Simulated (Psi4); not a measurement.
**C2H4O (oxirane), run twice**

Aim: the energy of C2H4O (oxirane) at wB97X-D3(BJ)/3-21G (sfX2C).

The results are computed with Psi4 1.11.

1 further run of the same task is left out (set aside as unsound or not needed).

**Experimental background.**

NIST CCCBDB quotes, for the gas: dipole moment 1.89 D.

The runs below are set against these values where they give the same quantity.

### Step 1. Starting point

The species is C2H4O (7 atoms), meant as a singlet with charge 0. SMILES: `C1CO1`. Geometry: relaxed at PBE0-D4/def2-TZVP.

Bond lengths: C1–C2 1.458 Å, C1–O3 1.416 Å, C2–O3 1.416 Å, C1–H4 1.087 Å, C1–H5 1.087 Å, C2–H6 1.087 Å, C2–H7 1.087 Å. Some angles: C1–C2–O3 59.0°, C2–C1–O3 59.0°, C1–O3–C2 62.0°, C1–C2–H6 119.5°, C1–C2–H7 119.5°, O3–C2–H6 115.3°, O3–C2–H7 115.3°, C2–C1–H4 119.5°, C2–C1–H5 119.5°, O3–C1–H4 115.3°.

### Step 2. Try one

Input file job.inp:

```
memory 1.6 GB

molecule system {
  C
  C 1 1.457967
  O 2 1.415509 1 59.00454
  H 1 1.086983 3 115.33863 2 -110.54524
  H 1 1.087037 4 115.62793 3 138.79592
  H 2 1.087055 3 115.34416 1 -110.54408
  H 2 1.087032 6 115.62227 3 138.79474
  units angstrom
  symmetry c1
}

set basis 3-21G
set scf_type pk
set maxiter 4
set relativistic x2c

energy("wb97x-d3bj")
```

Run with:

```sh
$ psi4 -i job.inp -o job.out -n 1
```

job.out:

```text
Psi4 1.11 release

Relativistic analytic gradients are not implemented yet, re-routing to finite differences.

   => Loading Basis Set <=

    Name: 3-21G
    Role: ORBITAL
    Keyword: BASIS

   => WB97X-D3BJ: Empirical Dispersion <=

        s6 =       1.000000
        s8 =       0.264100
        a1 =       0.000000
        a2 =       5.495900

         ---------------------------------------------------------
                                   SCF
                              RKS Reference
                        1 Threads,   1525 MiB Core
         ---------------------------------------------------------

  ==> Geometry <==

    Molecular point group: c1
    Full point group: C1

    Geometry (in Angstrom), charge = 0, multiplicity = 1:

[... 144 lines left out ...]
    WARNING: The X2C and Dirac Hamiltonians have substatially different eigenvalues!
[... 22 lines left out ...]
   @RKS iter SAD:  -152.60833669762016   -1.52608e+02   0.00000e+00
[... 1 line left out ...]
   @RKS iter   2:  -153.01827909169518   -2.14786e-02   6.99676e-03 DIIS/ADIIS
[... 1 line left out ...]
   @RKS iter   4:  -153.03817270913282   -7.21162e-04   3.51223e-04 DIIS/ADIIS
[... 1 line left out ...]
PsiException: Could not converge SCF iterations in 4 iterations.

  Failed to converge.

psi4.driver.p4util.exceptions.SCFConvergenceError: Could not converge SCF iterations in 4 iterations.

Printing out the relevant lines from the Psithon --> Python processed input file:
    core.IO.set_default_namespace("system")
    core.set_global_option("BASIS", "3-21G")
    core.set_global_option("SCF_TYPE", "pk")
    core.set_global_option("MAXITER", 4)
    core.set_global_option("RELATIVISTIC", "x2c")
--> energy("wb97x-d3bj")

!-----------------------------------------------------!
!                                                     !
!  Could not converge SCF iterations in 4 iterations. !
!                                                     !
!-----------------------------------------------------!

    Psi4 run time: 0:00:02.86
```

It took 3.9 s on 1 thread of AMD EPYC 9R45 (Zen 5), shared host; peak memory 0.36 GiB.

### Step 3. Diagnosis

No converged result was reached.

The log says `Could not converge SCF iterations in 4 iterations.`. The cause is that the iteration cap is too low for convergence. To mend it: iteration cap at its default in place of 4.

### Step 4. Second attempt

Input file job.inp:

```
memory 1600 mb

molecule {
  C
  C 1 1.457967
  O 2 1.415509 1 59.00454
  H 1 1.086983 3 115.33863 2 -110.54524
  H 1 1.087037 4 115.62793 3 138.79592
  H 2 1.087055 3 115.34416 1 -110.54408
  H 2 1.087032 6 115.62227 3 138.79474
  symmetry c1
}

set basis 3-21G
set scf_type pk
set relativistic x2c

energy_value, wavefunction = energy('wb97x-d3bj', return_wfn=True)
```

Run with:

```sh
$ psi4 -n 1 job.inp job.out
```

job.out:

```text
[...]
  Running in c1 symmetry.
[...]
  Nuclear repulsion =   75.707401054971911
[...]
  Multiplicity = 1
[...]
  Nalpha       = 12
  Nbeta        = 12
[...]
    Number of basis functions: 35
[...]
    WARNING: The X2C and Dirac Hamiltonians have substatially different eigenvalues!
             This is probably caused by the recontraction of the basis set.
[...]
   @RKS iter   1:  -152.99680047010639   -3.88464e-01   8.40524e-03 DIIS/ADIIS
[...]
   @RKS iter   7:  -153.03824634732828   -1.89168e-08   3.57112e-07 DIIS
[...]
    Orbital Energies [Eh]
    ---------------------
    Doubly Occupied:
       1A    -19.152869     2A    -10.283478     3A    -10.282463
       4A     -1.238631     5A     -0.803831     6A     -0.764808
       7A     -0.641224     8A     -0.588970     9A     -0.502315
      10A     -0.496625    11A     -0.412980    12A     -0.363392
[...]
  @RKS Final Energy:  -153.03824634732828
   => Energetics <=
    Nuclear Repulsion Energy =             75.7074010549719105
    One-Electron Energy =                -356.7276065919410826
    Two-Electron Energy =                 142.4313298884469532
    DFT Exchange-Correlation Energy =     -14.4437437691325421
    Empirical Dispersion Energy =          -0.0056269296735252
    VV10 Nonlocal Energy =                  0.0000000000000000
    Total Energy =                       -153.0382463473282826
[...]
 Multipole Moments:
 ------------------------------------------------------------------------------------
     Multipole            Electronic (a.u.)      Nuclear  (a.u.)        Total (a.u.)
 ------------------------------------------------------------------------------------
 L = 1.  Multiply by 2.5417464519 to convert [e a0] to [Debye]
 Dipole X            :         -0.0000604            0.0000445           -0.0000159
 Dipole Y            :         -1.5447494            2.4029817            0.8582323
 Dipole Z            :         -0.0000594            0.0000233           -0.0000361
 Magnitude           :                                                    0.8582323
[...]
```

Run time: 4.5 s. Hardware: 1 thread of AMD EPYC 9R45 (Zen 5), shared host; peak memory 0.36 GiB.

### Step 5. What came out

At wB97X-D3(BJ)/3-21G (sfX2C):

| quantity | value |
| --- | --- |
| total energy | -153.03825 Eh |
| dipole moment | 2.18 D |
| HOMO energy | -9.89 eV |
| LUMO energy | 5.89 eV |
| HOMO–LUMO gap | 15.78 eV |
| dispersion energy | -14.77 kJ/mol |

In words: Experiment gives 1.89 D for the dipole moment (NIST CCCBDB), so the computed value is 0.29 D (15 %) too high.
